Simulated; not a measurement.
# C2H4N2O2: a spread of methods and bases, part 2 of 2

Gaussian basis; the settings change from run to run. Earlier steps stand in the parts before.

## 9. CAM-B3LYP/def2-mTZVP

Set apart from the defaults: finite nuclei.

Contents of in.yaml:

```yaml
crystal:
  periodic: [false, false, false]
  atoms:
    - {symbol: N, position_ang: [0.138935, -1.433661, 0.753798]}
    - {symbol: C, position_ang: [0.366916, -0.280086, -0.009072]}
    - {symbol: O, position_ang: [1.707658, -0.215312, -0.310949]}
    - {symbol: N, position_ang: [-0.611154, 0.196122, -1.087683]}
    - {symbol: C, position_ang: [-0.492135, 0.852234, -0.015785]}
    - {symbol: O, position_ang: [-0.987165, 1.935890, 0.549837]}
    - {symbol: H, position_ang: [-0.845528, -1.626833, 0.861073]}
    - {symbol: H, position_ang: [0.616600, -2.228926, 0.350157]}
    - {symbol: H, position_ang: [1.816321, 0.418242, -1.025847]}
    - {symbol: H, position_ang: [-1.627248, 2.331033, -0.062628]}
basis:
  gaussian: {orbitals: def2-mTZVP, nuclear_model: gaussian}
hamiltonian: {xc: {name: CAM-B3LYP}}
output: {forces: true}
```

Command:

```sh
$ dft run in.yaml --threads 4 --pin off --events-out ev --progress --plain --max-ram 10444MiB
```

The program printed (excerpt; [...] marks lines left out):

```text
Functional definition: CAM-B3LYP
  name "CAM-B3LYP"
  cite "Yanai, Tew & Handy, Chem. Phys. Lett. 393, 51 (2004) doi:10.1016/j.cplett.2004.06.011"
  cite "Iikura, Tsuneda, Yanai & Hirao, J. Chem. Phys. 115, 3540 (2001) doi:10.1063/1.1383587"
  cite "Becke, Phys. Rev. A 38, 3098 (1988) doi:10.1103/PhysRevA.38.3098"
  cite "Lee, Yang & Parr, Phys. Rev. B 37, 785 (1988) doi:10.1103/PhysRevB.37.785"
  cite "Vosko, Wilk & Nusair, Can. J. Phys. 58, 1200 (1980) doi:10.1139/p80-159"
[...]
  # Exact exchange under (alpha + beta erf(omega r))/r, Becke's under what is left of 1/r.
[...]
1124 factors; their error is unknown
343 factors; integrals over basis functions are off by at most 1.8e-5 eV
[...]
mean field -9210.49985232 eV, -338.4796264716 hartree, gradient 2.7e-5 eV, S^2 0.000000; 0 other end points of the search recorded, 0 dependent functions left out
[...]
Atom 0 at     0.138935    -1.433661     0.753798 Å, force     0.035208    -0.015222     0.120427 eV/Å
Atom 1 at     0.366916    -0.280086    -0.009072 Å, force    -0.206732     0.068061     0.025243 eV/Å
Atom 2 at     1.707658    -0.215312    -0.310949 Å, force     0.129318    -0.061491     0.078966 eV/Å
Atom 3 at    -0.611154     0.196122    -1.087683 Å, force     0.011641     0.150134     0.194765 eV/Å
Atom 4 at    -0.492135     0.852234    -0.015785 Å, force     0.109898    -0.352621    -0.269650 eV/Å
Atom 5 at    -0.987165     1.935890     0.549837 Å, force     0.006627     0.104245     0.150073 eV/Å
Atom 6 at    -0.845528    -1.626833     0.861073 Å, force    -0.102149    -0.058999     0.008343 eV/Å
Atom 7 at     0.616600    -2.228926     0.350157 Å, force     0.029572    -0.081326    -0.033686 eV/Å
Atom 8 at     1.816321     0.418242    -1.025847 Å, force     0.124619     0.123382    -0.192980 eV/Å
Atom 9 at    -1.627248     2.331033    -0.062628 Å, force    -0.138002     0.123837    -0.081502 eV/Å
Dipole moment:    -0.294248     0.181277    -0.135540 e Å
```

Run time: 0.85 s. Hardware: 4 threads of AMD EPYC 9B45, shared host; peak memory 0.37 GiB.

Largest force 0.457 eV/Å, dipole 1.78 D.

## 10. wB97X/def2-TZVPD

Options: multiplicity 3, a grid of angular degree 47.

Changes to in.yaml since step 9:

```diff
@@ -14,4 +14,5 @@
 basis:
-  gaussian: {orbitals: def2-mTZVP, nuclear_model: gaussian}
-hamiltonian: {xc: {name: CAM-B3LYP}}
+  gaussian: {orbitals: def2-TZVPD, final_grid: {core_spheres: 20, valence_spheres: 16, degree: 47}}
+magnetization: {spin_polarized: true, initial_magnetization: 2}
+hamiltonian: {xc: {name: wB97X}}
 output: {forces: true}
```

Same command.

The program printed (excerpt; [...] marks lines left out):

```text
Functional definition: wB97X
  name "wB97X"
  cite "Chai & Head-Gordon, J. Chem. Phys. 128, 084106 (2008) doi:10.1063/1.2834918"
  cite "Becke, J. Chem. Phys. 107, 8554 (1997) doi:10.1063/1.475007"
[...]
  # The coefficients of nought are those of the uniform gas.
[...]
      + exact_x_lr(omega)
[...]
      + integral(e_c_pw_opposite_spin*poly(b97_u_opposite, 1, cos1, cos2, cos3, cos4))
1278 factors; their error is unknown
416 factors; integrals over basis functions are off by at most 1.4e-5 eV
[...]
mean field -9207.84841118 eV, -338.3821878071 hartree, gradient 1.7e-5 eV, S^2 2.011568; 4 other end points of the search recorded, 0 dependent functions left out
[...]
reference -9207.84837096 eV, -338.3821863290 hartree; 24, 22 occupied and 240, 242 virtual orbitals, 1278 factors
Total energy: -9207.84837096 eV, -338.3821863290 hartree
Atom 0 at     0.138935    -1.433661     0.753798 Å, force    -0.024841     0.702930    -1.213106 eV/Å
Atom 1 at     0.366916    -0.280086    -0.009072 Å, force     1.800025    -2.190712     0.786967 eV/Å
Atom 2 at     1.707658    -0.215312    -0.310949 Å, force    -0.478177    -0.218466     0.283514 eV/Å
Atom 3 at    -0.611154     0.196122    -1.087683 Å, force    -0.517761    -3.184566    -4.446510 eV/Å
Atom 4 at    -0.492135     0.852234    -0.015785 Å, force    -0.497457     3.019638     2.592572 eV/Å
Atom 5 at    -0.987165     1.935890     0.549837 Å, force    -0.764106     1.882010     1.306581 eV/Å
Atom 6 at    -0.845528    -1.626833     0.861073 Å, force    -0.051416     0.169532     0.096505 eV/Å
Atom 7 at     0.616600    -2.228926     0.350157 Å, force     0.260290    -0.111365     0.344933 eV/Å
Atom 8 at     1.816321     0.418242    -1.025847 Å, force    -0.106497     0.159976    -0.024962 eV/Å
Atom 9 at    -1.627248     2.331033    -0.062628 Å, force     0.379939    -0.228976     0.273506 eV/Å
Dipole moment:    -0.080092    -0.151171    -0.106413 e Å
```

Run time: 12 s. Hardware: 4 threads of AMD EPYC 9B45, shared host; peak memory 1.4 GiB.

Largest force 5.494 eV/Å, dipole 0.97 D, ⟨S²⟩ 2.012.

## 11. The runs in one table

```csv
level,charge,multiplicity,geometry,functions,energy (eV),time
wB97M-V/6-31G*,0,1,relaxed,98,-9207.803,1.6 s
PBE/def2-SVPD,1,2,shaken,158,-9170.341,3.5 s
CCSD/def2-SVPD,0,1,shaken,158,-9179.082,4.7 s
wB97X/aug-cc-pVTZ,0,1,shaken,368,-9186.306,6.5 s
PBE0/def2-TZVPD,1,2,shaken,264,-9198.475,4.1 s
r2SCAN0/def2-TZVPP,0,3,scaled,242,-9203.202,6 s
HSE06/def2-TZVP,0,1,relaxed,210,-9209.419,1.1 s
CAM-B3LYP/def2-mTZVP,0,1,relaxed,136,-9210.500,0.85 s
wB97X/def2-TZVPD,0,3,relaxed,264,-9207.848,12 s
```

## 12. Outcome

This closing draws on all 2 parts.

| quantity | value |
| --- | --- |
| runs | 9 |
| quickest | CAM-B3LYP/def2-mTZVP, 0.85 s |
| slowest | wB97X/def2-TZVPD, 12 s |
| spread of total energies, same state and geometry | 2.7 eV |
| dipole, same state and geometry | 1.72 to 1.91 D |

In words: Run time spans a factor of 14, from CAM-B3LYP/def2-mTZVP to wB97X/def2-TZVPD. The jobs differ in tasks and options as well as level. Total energies at one charge and spin differ by 3 eV between levels, so only differences within one level mean anything. At the PBE0-D4/def2-TZVP geometry and in the same state, runs without warnings or point charges leave forces up to 0.61 eV/Å (wB97M-V/6-31G*), against 129.6 eV/Å where the atoms were moved. At that geometry and state the dipole changes by 11 % between the lowest and highest value.
